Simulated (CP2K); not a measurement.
# C2H4S (SMILES C1CS1): HF/3-21G

Aim: the vertical ionisation energy of C2H4S at HF/3-21G, from 2 runs. 

Program for the calculation: CP2K 2026.2.

1 further run of the same task is left out (set aside as unsound or not needed).

**The experiment to reproduce.**

NIST CCCBDB quotes, for the gas: dipole moment 1.85 D.

The results are compared with them further down.

## 1. The system as given

C2H4S: 7 atoms, total charge 0, spin state singlet. As SMILES, `C1CS1`. Geometry: relaxed at PBE0-D4/def2-TZVP.

Bond lengths: C1–C2 1.478 Å, C1–S3 1.802 Å, C2–S3 1.802 Å, C1–H4 1.084 Å, C1–H5 1.084 Å, C2–H6 1.084 Å, C2–H7 1.084 Å. Some angles: C1–C2–S3 65.8°, C2–C1–S3 65.8°, C1–S3–C2 48.4°, C1–C2–H6 118.1°, C1–C2–H7 118.1°, S3–C2–H6 115.4°, S3–C2–H7 115.4°, C2–C1–H4 118.1°, C2–C1–H5 118.1°, S3–C1–H4 115.4°.

## 2. The energy at HF/3-21G

calc.inp

```
&GLOBAL
 PROJECT_NAME calc
 RUN_TYPE ENERGY
 PRINT_LEVEL MEDIUM
&END GLOBAL

&FORCE_EVAL
 METHOD Quickstep
 &DFT
  BASIS_SET_FILE_NAME ./3_21g.basis
  POTENTIAL_FILE_NAME POTENTIAL
  CHARGE 0
  MULTIPLICITY 1
  &QS
   METHOD GAPW
   EPS_DEFAULT 1.0E-10
  &END QS
  &MGRID
   CUTOFF 280
   REL_CUTOFF 50
   NGRIDS 4
  &END MGRID
  &POISSON
   PERIODIC NONE
   POISSON_SOLVER MULTIPOLE
  &END POISSON
  &SCF
   SCF_GUESS ATOMIC
   EPS_SCF 1.0E-06
   MAX_SCF 50
   &OT ON
    MINIMIZER DIIS
    PRECONDITIONER FULL_ALL
   &END OT
   &OUTER_SCF
    EPS_SCF 1.0E-06
    MAX_SCF 5
   &END OUTER_SCF
  &END SCF
  &XC
   &XC_FUNCTIONAL NONE
   &END XC_FUNCTIONAL
   &HF
    FRACTION 1
    &SCREENING
     EPS_SCHWARZ 1.0E-10
     SCREEN_ON_INITIAL_P F
    &END SCREENING
    &INTERACTION_POTENTIAL
     POTENTIAL_TYPE COULOMB
    &END INTERACTION_POTENTIAL
    &MEMORY
     MAX_MEMORY 1050
    &END MEMORY
   &END HF
  &END XC
  &PRINT
   &MOMENTS
    PERIODIC F
    REFERENCE COM
    MAX_MOMENT 1
   &END MOMENTS
   &MO_CUBES
    NLUMO 5
    NHOMO -1
    WRITE_CUBE F
   &END MO_CUBES
   &LOWDIN ON
   &END LOWDIN
   &HIRSHFELD OFF
   &END HIRSHFELD
   &MO_MOLDEN ON
    NDIGITS 8
    NLUMO 5
   &END MO_MOLDEN
  &END PRINT
 &END DFT
 &SUBSYS
  &CELL
   ABC [angstrom] 9.5 9 9.5
   PERIODIC NONE
  &END CELL
  &COORD
   C     -0.515770     0.123480    -0.520180
   C      0.600760    -0.036080     0.435470
   S     -0.898110    -0.923600     0.895080
   H     -0.448740    -0.388430    -1.473330
   H     -1.032050     1.076250    -0.547280
   H      0.855300     0.806520     1.068140
   H      1.438610    -0.658150     0.142080
  &END COORD
  &TOPOLOGY
   &CENTER_COORDINATES
   &END CENTER_COORDINATES
  &END TOPOLOGY
  &KIND C
   BASIS_SET 3-21G
   POTENTIAL ALL
   LEBEDEV_GRID 194
   RADIAL_GRID 100
  &END KIND
  &KIND S
   BASIS_SET 3-21G
   POTENTIAL ALL
   LEBEDEV_GRID 194
   RADIAL_GRID 100
  &END KIND
  &KIND H
   BASIS_SET 3-21G
   POTENTIAL ALL
   LEBEDEV_GRID 194
   RADIAL_GRID 100
  &END KIND
 &END SUBSYS
&END FORCE_EVAL
```

Launch:

```console
$ OMP_NUM_THREADS=1 cp2k.psmp calc.inp > calc.out
```

Log:

```text
CP2K| version string:                                       CP2K version 2026.2
[...]
 GLOBAL| Method name                                                        CP2K
[...]
 GLOBAL| Run type                                                         ENERGY
[...]
 DFT| Spin restricted Kohn-Sham (RKS) calculation                            RKS
 DFT| Multiplicity                                                             1
[...]
 DFT| Charge                                                                   0
[...]
 QS| Method:                                                                GAPW
[...]
 QS| Density cutoff [a.u.]:                                                140.0
[...]
 QS| Relative density cutoff [a.u.]:                                        25.0
[...]
                             - Atoms:                                          7
[...]
                             - Spherical basis functions:                     39
[...]
 Number of electrons:                                                         32
[...]
     1 OT DIIS     0.15E+00    0.6     0.37824028      -462.8586093662 -4.63E+02
[...]
    17 OT DIIS     0.15E+00    0.2     0.00000068      -473.1501405926 -3.55E-10
  *** SCF run converged in    17 steps ***
[...]
  Overlap energy of the core charge distribution:               0.00000431597728
  Self energy of the core charge distribution:               -235.81088120242001
  Core Hamiltonian energy:                                   -238.67572731787294
  Hartree energy:                                              73.50743068183155
  Exchange-correlation energy:                                  0.00000000000000
  Hartree-Fock Exchange energy:                               -36.75078461175450
[...]
                     Mulliken Population Analysis
 #  Atom  Element  Kind  Atomic population                           Net charge
       1     C        1          6.676735                             -0.676735
       2     C        1          6.676545                             -0.676545
       3     S        2         15.739682                              0.260318
       4     H        3          0.726922                              0.273078
       5     H        3          0.726244                              0.273756
       6     H        3          0.726672                              0.273328
       7     H        3          0.727199                              0.272801
 # Total charge                             32.000000                 -0.000000
[...]
  Dipole moment [Debye]
    X=  0.1326815E+01 Y=  0.1373348E+01 Z= -0.1325151E+01  Total=      2.3243378
[...]
 HOMO - LUMO gap [eV] :   14.195802
 ENERGY| Total FORCE_EVAL ( QS ) energy [hartree]           -473.150140592594539
[...]
```

Wall time 16 s (1 thread of Arm Neoverse V1, shared host); peak memory 0.44 GiB.

## 3. The doublet cation

run.inp

```
&GLOBAL
 PROJECT run
 RUN_TYPE ENERGY
 PRINT_LEVEL MEDIUM
&END GLOBAL
&FORCE_EVAL
 METHOD Quickstep
 &DFT
  BASIS_SET_FILE_NAME ./3_21g.basis
  POTENTIAL_FILE_NAME POTENTIAL
  CHARGE 1
  MULTIPLICITY 2
  UKS T
  &QS
   METHOD GAPW
   EPS_DEFAULT 1.0E-10
  &END QS
  &MGRID
   CUTOFF 280
   REL_CUTOFF 50
   NGRIDS 4
  &END MGRID
  &POISSON
   PERIODIC NONE
   POISSON_SOLVER MULTIPOLE
  &END POISSON
  &SCF
   SCF_GUESS ATOMIC
   EPS_SCF 1.0E-07
   MAX_SCF 150
   ADDED_MOS 5
   &DIAGONALIZATION
    ALGORITHM STANDARD
   &END DIAGONALIZATION
   &MIXING
    METHOD DIRECT_P_MIXING
    ALPHA 0.4
   &END MIXING
  &END SCF
  &XC
   &XC_FUNCTIONAL NONE
   &END XC_FUNCTIONAL
   &HF
    FRACTION 1
    &SCREENING
     EPS_SCHWARZ 1.0E-10
     SCREEN_ON_INITIAL_P F
    &END SCREENING
    &INTERACTION_POTENTIAL
     POTENTIAL_TYPE COULOMB
    &END INTERACTION_POTENTIAL
    &MEMORY
     MAX_MEMORY 1050
    &END MEMORY
   &END HF
  &END XC
  &PRINT
   &MOMENTS
    PERIODIC F
    REFERENCE COM
    MAX_MOMENT 1
   &END MOMENTS
   &MO ON
    ENERGIES T
    OCCUPATION_NUMBERS T
    NDIGITS 6
    &EACH
     QS_SCF 0
    &END EACH
    ADD_LAST NUMERIC
   &END MO
   &LOWDIN ON
   &END LOWDIN
   &HIRSHFELD OFF
   &END HIRSHFELD
  &END PRINT
 &END DFT
 &SUBSYS
  &CELL
   ABC [angstrom] 9.5 9 9.5
   PERIODIC NONE
  &END CELL
  &COORD
   C     -0.515770     0.123480    -0.520180
   C      0.600760    -0.036080     0.435470
   S     -0.898110    -0.923600     0.895080
   H     -0.448740    -0.388430    -1.473330
   H     -1.032050     1.076250    -0.547280
   H      0.855300     0.806520     1.068140
   H      1.438610    -0.658150     0.142080
  &END COORD
  &TOPOLOGY
   &CENTER_COORDINATES
   &END CENTER_COORDINATES
  &END TOPOLOGY
  &KIND C
   BASIS_SET 3-21G
   POTENTIAL ALL
   LEBEDEV_GRID 194
   RADIAL_GRID 100
  &END KIND
  &KIND S
   BASIS_SET 3-21G
   POTENTIAL ALL
   LEBEDEV_GRID 194
   RADIAL_GRID 100
  &END KIND
  &KIND H
   BASIS_SET 3-21G
   POTENTIAL ALL
   LEBEDEV_GRID 194
   RADIAL_GRID 100
  &END KIND
 &END SUBSYS
&END FORCE_EVAL
```

Launch:

```console
$ OMP_NUM_THREADS=1 cp2k.psmp run.inp > run.out
```

Log:

```text
CP2K| version string:                                       CP2K version 2026.2
[...]
 GLOBAL| Method name                                                        CP2K
[...]
 GLOBAL| Run type                                                         ENERGY
[...]
 DFT| Spin unrestricted (spin-polarized) Kohn-Sham calculation               UKS
 DFT| Multiplicity                                                             2
[...]
 DFT| Charge                                                                   1
[...]
 QS| Method:                                                                GAPW
[...]
 QS| Density cutoff [a.u.]:                                                140.0
[...]
 QS| Relative density cutoff [a.u.]:                                        25.0
[...]
                             - Atoms:                                          7
[...]
                             - Spherical basis functions:                     39
[...]
 Number of electrons:                                                         16
[...]
     1 P_Mix/Diag. 0.40E+00    0.6     0.26280574      -464.6347718546 -4.65E+02
[...]
    20 DIIS/Diag.  0.46E-07    0.3     0.00000006      -472.8484507988  1.93E-12
  *** SCF run converged in    20 steps ***
[...]
  Overlap energy of the core charge distribution:               0.00000431597728
  Self energy of the core charge distribution:               -235.81088120242001
  Core Hamiltonian energy:                                   -238.95995547726386
  Hartree energy:                                              73.81851175505298
  Exchange-correlation energy:                                  0.00000000000000
  Hartree-Fock Exchange energy:                               -36.47397408905462
[...]
  Ideal and single determinant S**2 :                    0.750000       0.762284
[...]
                     Mulliken Population Analysis
 #  Atom  Element  Kind  Atomic population (alpha,beta) Net charge  Spin moment
       1     C        1         3.301095     3.417071    -0.718167    -0.115976
       2     C        1         3.301157     3.417149    -0.718306    -0.115992
       3     S        2         8.120242     6.978610     0.901148     1.141632
       4     H        3         0.319384     0.296810     0.383805     0.022574
       5     H        3         0.319431     0.296837     0.383732     0.022594
       6     H        3         0.319396     0.296805     0.383799     0.022590
       7     H        3         0.319294     0.296717     0.383989     0.022577
 # Total charge and spin       16.000000    15.000000     1.000000     1.000000
[...]
  Dipole moment [Debye]
    X=  0.9318798E+00 Y=  0.9620496E+00 Z= -0.9273281E+00  Total=      1.6290723
 ENERGY| Total FORCE_EVAL ( QS ) energy [hartree]           -472.848450798842691
[...]
```

It took 7.5 s on 1 thread of Arm Neoverse V1, shared host; peak memory 0.46 GiB.

## 4. Outcome

Level: HF/3-21G.

```
                                          quantity          value
                       singlet C2H4S: total energy  -473.15014 Eh
                      singlet C2H4S: dipole moment         2.32 D
                        singlet C2H4S: HOMO energy       -9.55 eV
                        singlet C2H4S: LUMO energy        4.64 eV
                      singlet C2H4S: HOMO–LUMO gap       14.20 eV
                      doublet cation: total energy  -472.84845 Eh
doublet cation: HOMO energy (highest over α and β)      -19.19 eV
 doublet cation: LUMO energy (lowest over α and β)       -6.94 eV
                              doublet cation: ⟨S²⟩          0.762
vertical ionisation energy (to the doublet cation)       8.209 eV
```

In words: The vertical ionisation energy comes to 8.21 eV (792 kJ/mol). −ε(HOMO) before ionisation, 9.55 eV, is 1.34 eV above this ionisation energy. At HF/3-21G: Experiment gives 1.85 D for the dipole moment (NIST CCCBDB), so the computed value is 0.47 D (26 %) too high.
